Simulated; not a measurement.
Computed properties of HfRh

HfRh (CsCl type, space group No. 221), a = 3.232 Å, b = 3.232 Å, c = 3.232 Å, α = 90.00°, β = 90.00°, γ = 90.00°.

Space group Pm-3m (No. 221), CsCl type; conventional cell a = b = c = 3.232 Å, α = β = γ = 90.00°.

Method: PBEsol in a plane-wave PAW code. The cell and atoms are relaxed at this level. Other levels are named where they apply.

Cell and energy:

```json
{
 "volume_per_atom": "16.88 Å³",
 "density": "13.84 g/cm³",
 "Formation energy from the elements (no fitted shifts)": "-0.82 eV/atom"
}
```

Electronic structure:

```json
{
 "electronic_character": "metallic (no gap)",
 "Density of states at the Fermi level": "0.95 states/eV per atom (mean over ±0.08 eV)",
 "Gap with spin–orbit coupling": "none (metallic)"
}
```

Mechanics:

```json
{
 "Bulk modulus (Birch–Murnaghan fit)": "192 GPa",
 "Pressure derivative B′": "4.3",
 "Elastic constants (relaxed ions, GPa)": "C11 = 200, C12 = 190, C44 = 60.1",
 "mechanical_stability": "stable (all eigenvalues of C positive)"
}
```

Charges:

```json
{
 "bader_charges": "Rh -1.45, Hf +1.45 e"
}
```

Measured values beside these (the calculation is for a static lattice, so differences also hold thermal and zero-point effects unless the basis says static lattice):

| quantity | measured | PBEsol | basis and source |
|---|---|---|---|
| ΔH_f (eV/atom) | -0.99 | -0.82 | room temperature; 298 K; as given in Amanda Wang, Ryan Kingsbury, Matthew McDermott et al., Scientific Reports (2021), doi:10.1038/s41598-021-94550-5 |

The workflow started from an entry of the Crystallography Open Database (COD). Its standing as an ambient phase is unchecked. Symmetry was held in the PBEsol relaxation; its stability against distortions is not shown here. No spin polarisation was allowed. As this level gives no gap, shear constants depend on the k-mesh and smearing (Fermi–Dirac, 0.1 eV here). The references are the lowest solids computed at this level, not always the standard phases. Scalar-relativistic: spin–orbit coupling is off unless named, which matters more the heavier the elements.

Potentials: the later of the program's two PAW sets.
